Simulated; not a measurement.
# BH₄O (doublet): one geometry, many settings at distance B1–H4 along a hydrogen transfer = 1.437 Å

What do other methods and options give for BH₄O (doublet) at this geometry, and how long do they take?

Computed with an electronic-structure code, Gaussian basis. Level: the settings change from run to run.

5 further runs of the same task are left out: 1 for a mislabelled method, 2 that didn't finish, 2 set aside as unsound or not needed.

### Step 1. What is computed

The geometry derives from fragments relaxed apart (PBE0/def2-TZVP) and kept rigid, so it is no stationary point. A hydrogen atom is moved between rigid fragments.

6 atoms, charge 0, spin multiplicity 2.

Atoms are counted from 1 here; the program's logs count them from 0.

Bond lengths: B1–H2 1.193 Å, B1–H3 1.193 Å, B1–H4 1.437 Å, H4–O5 1.088 Å, O5–H6 0.973 Å. Angles: H2–B1–H3 120.0°, H2–B1–H4 120.0°, H3–B1–H4 120.0°, B1–H4–O5 180.0°, H4–O5–H6 105.0°.

### Step 2. MP2 on ROHF/STO-3G

Input file in.yaml:

```yaml
crystal:
  periodic: [false, false, false]
  atoms:
    - {symbol: B, position_ang: [-1.408554, 0.030718, 0.000000]}
    - {symbol: H, position_ang: [-2.005287, 1.064290, 0.000000]}
    - {symbol: H, position_ang: [-2.005288, -1.002853, 0.000000]}
    - {symbol: H, position_ang: [0.028446, 0.030718, 0.000000]}
    - {symbol: O, position_ang: [1.116446, 0.030718, 0.000000]}
    - {symbol: H, position_ang: [1.368305, -0.909232, 0.000000]}
basis:
  gaussian: {orbitals: STO-3G}
magnetization: {spin_polarized: false, initial_magnetization: 1}
correlation: {method: mp2, electrons: outside_noble_gas}
```

The run is started by

```bash
$ dft run in.yaml --threads 1 --pin off --events-out ev --progress --plain --max-ram 2393MiB
```

Output:

```text
Functional definition: HF
  name "HF"
  cite "Fock, Z. Phys. 61, 126 (1930) doi:10.1007/BF01340294"
  parent pbe
  exchange = exact_x
  correlation = 0
183 factors; integrals over basis functions are off by at most 5.6e-5 eV
mean field evaluation 1: about -2727.9790 eV, gradient 2.2e1 eV
mean field evaluation 2: about -2728.0318 eV, gradient 2.2e1 eV
mean field evaluation 4: about -2730.6784 eV, gradient 1.5e0 eV
mean field evaluation 8: about -2730.6929 eV, gradient 1.9e-3 eV
mean field evaluation 16: about -2728.9157 eV, gradient 2.5e-5 eV
mean field evaluation 32: about -2728.9239 eV, gradient 4.9e-1 eV
mean field -2730.69287938 eV, -100.3511123872 hartree, gradient 8.8e-6 eV, S^2 0.750000; 6 other end points of the search recorded, 0 dependent functions left out
mean field evaluation 64: about -2728.9618 eV, gradient 8.6e-5 eV
2 core orbitals not correlated: weight in the atoms' cores, before any rotation towards them, 1.000 or more for the frozen orbitals, at most 0.000 for the correlated occupied ones
reference -2730.69287938 eV, -100.3511123872 hartree; 7, 6 occupied and 5, 6 virtual orbitals, 183 factors
second order -1.91363874 eV of doubles, -0.14753618 eV of singles
Total energy: -2732.75405431 eV, -100.4268591686 hartree
```

Wall time 0.15 s (1 thread of Intel Xeon Platinum 8488C, shared host).

### Step 3. CASSCF(1,2)/6-31G

Edit in.yaml of step 2 so:

```diff
@@ -10,4 +10,6 @@
 basis:
-  gaussian: {orbitals: STO-3G}
+  gaussian: {orbitals: 6-31G}
 magnetization: {spin_polarized: false, initial_magnetization: 1}
-correlation: {method: mp2, electrons: outside_noble_gas}
+hamiltonian: {pseudopotentials: {relativity: none}}
+correlation: {active_space: {window: {electrons: 1, orbitals: 2}, states: [{multiplicity: 2, weights: [1, 1]}], root: 0}}
+output: {forces: true}
```

Same command.

Output (excerpt; [...] marks lines left out):

```text
Functional definition: HF
  name "HF"
  cite "Fock, Z. Phys. 61, 126 (1930) doi:10.1007/BF01340294"
  parent pbe
[...]
541 factors; integrals over basis functions are off by at most 1.3e-7 eV
[...]
mean field -2766.99910074 eV, -101.6853414128 hartree, gradient 1.3e-6 eV, S^2 0.750000; 4 other end points of the search recorded, 0 dependent functions left out
reference -2766.99910074 eV, -101.6853414128 hartree; 9, 8 occupied and 17, 18 virtual orbitals, 541 factors
state -2766.86939054 eV, -101.6805746508 hartree
state -2764.95424154 eV, -101.6101942233 hartree
[...]
Total energy: -2766.86939054 eV, -101.6805746508 hartree
Atom 0 at    -1.408554     0.030718     0.000000 Å, force    -3.060336     0.045270     0.000000 eV/Å
Atom 1 at    -2.005287     1.064290     0.000000 Å, force     0.498462    -0.089254    -0.000000 eV/Å
Atom 2 at    -2.005288    -1.002853     0.000000 Å, force     0.443343     0.039810     0.000000 eV/Å
Atom 3 at     0.028446     0.030718     0.000000 Å, force     3.271661     0.258788    -0.000000 eV/Å
Atom 4 at     1.116446     0.030718     0.000000 Å, force    -1.240343    -1.114274     0.000000 eV/Å
Atom 5 at     1.368305    -0.909232     0.000000 Å, force     0.087212     0.859659    -0.000000 eV/Å
Dipole moment:    -0.459770    -0.391494     0.000000 e Å
```

Run time: 0.48 s. Hardware: 1 thread of Intel Xeon Platinum 8488C, shared host.

From the report: 2 determinants; active occupations (of the averaged states) 0.50, 0.50.

### Step 4. MP2 on ROHF/cc-pVDZ

Edit in.yaml of step 3 so:

```diff
@@ -10,6 +10,4 @@
 basis:
-  gaussian: {orbitals: 6-31G}
+  gaussian: {orbitals: cc-pVDZ}
 magnetization: {spin_polarized: false, initial_magnetization: 1}
-hamiltonian: {pseudopotentials: {relativity: none}}
-correlation: {active_space: {window: {electrons: 1, orbitals: 2}, states: [{multiplicity: 2, weights: [1, 1]}], root: 0}}
-output: {forces: true}
+correlation: {method: mp2, electrons: valence}
```

Same command.

Output (excerpt; [...] marks lines left out):

```text
Functional definition: HF
  name "HF"
  cite "Fock, Z. Phys. 61, 126 (1930) doi:10.1007/BF01340294"
  parent pbe
[...]
433 factors; integrals over basis functions are off by at most 1.4e-3 eV
[...]
mean field -2768.40801309 eV, -101.7371179866 hartree, gradient 4.6e-6 eV, S^2 0.750000; 4 other end points of the search recorded, 0 dependent functions left out
[...]
2 core orbitals not correlated: weight in the atoms' cores, before any rotation towards them, 1.000 or more for the frozen orbitals, at most 0.000 for the correlated occupied ones
reference -2768.40801309 eV, -101.7371179866 hartree; 7, 6 occupied and 39, 40 virtual orbitals, 433 factors
second order -7.83134747 eV of doubles, -0.09987798 eV of singles
Total energy: -2776.33923854 eV, -102.0285851460 hartree
```

It took 0.66 s on 1 thread of Intel Xeon Platinum 8488C, shared host.

### Step 5. CCSD(T)/cc-pVDZ

Edit in.yaml of step 4 so:

```diff
@@ -11,3 +11,5 @@
   gaussian: {orbitals: cc-pVDZ}
-magnetization: {spin_polarized: false, initial_magnetization: 1}
-correlation: {method: mp2, electrons: valence}
+magnetization: {spin_polarized: true, initial_magnetization: 1}
+hamiltonian: {xc: {name: PBE}}
+correlation: {method: ccsd_t, electrons: outside_noble_gas, diis_vectors: 12}
+accuracy: high
```

Launched as before.

Output (excerpt; [...] marks lines left out):

```text
Functional definition: PBE
  name "PBE"
  cite "Perdew, Burke & Ernzerhof, Phys. Rev. Lett. 77, 3865 (1996) doi:10.1103/PhysRevLett.77.3865"
  parent pbe
[...]
1020 factors; integrals over basis functions are off by at most 3.5e-9 eV
[...]
mean field -2781.19086832 eV, -102.2068792519 hartree, gradient 3.0e-8 eV, S^2 0.752662; 3 other end points of the search recorded, 0 dependent functions left out
2 core orbitals not correlated: weight in the atoms' cores, before any rotation towards them, 1.000 or more for the frozen orbitals, at most 0.000 for the correlated occupied ones
reference -2767.96064818 eV, -101.7206776296 hartree; 7, 6 occupied and 39, 40 virtual orbitals, 1020 factors
second order -8.23444461 eV of doubles, -0.43660668 eV of singles
cycle   1  -8.65145027 eV  change    1.1e-2 eV  update   9.7e-2
[...]
cycle  24  -9.05587484 eV  change   7.5e-10 eV  update  8.6e-10
perturbative correction -0.20336851 eV, -0.0074736550 hartree
Total energy: -2777.21989154 eV, -102.0609485467 hartree
```

It took 7.5 s on 1 thread of Intel Xeon Platinum 8488C, shared host.

From the report: ⟨S²⟩ of the determinant 0.753 (pure doublet: 0.75); correlation -9.2592 eV; T1 0.025; largest double amplitude 0.05. The orbitals are Kohn-Sham ones, so correlation energy and T1 don't compare with those on Hartree-Fock orbitals.

### Step 6. The runs in one table

Where basis and cores are those of an earlier UCCSDT(Q)/cc-pVDZ run (-2777.2975 eV), and the state is the same kind, the miss against it is given.

```
                                        level         correlated  functions  energy (eV)  from UCCSDT(Q) (meV)    time
                           MP2 on ROHF/STO-3G  outside noble gas         14   -2732.7541                        0.15 s
CASSCF(1,2)/6-31G (lowest root of an average)                            26   -2766.8694                        0.48 s
                          MP2 on ROHF/cc-pVDZ            valence         48   -2776.3392                 958.3  0.66 s
            CCSD(T)/cc-pVDZ (on PBE orbitals)  outside noble gas         48   -2777.2199                  77.6   7.5 s
```

### Step 7. Summary of results

```
quantity                                     value
    runs                                         4
quickest                MP2 on ROHF/STO-3G, 0.15 s
 slowest  CCSD(T)/cc-pVDZ (on PBE orbitals), 7.5 s
```

**Reading.** Total energies in different bases, with other cores or another treatment of relativity can't be set against each other. CCSD(T)/cc-pVDZ (on PBE orbitals) took 50 times as long as MP2 on ROHF/STO-3G; the jobs differ in more than the method. Among the correlated runs with a miss given, it spans +78 to +958 meV. Cores frozen from Kohn-Sham orbitals shift the total energy.
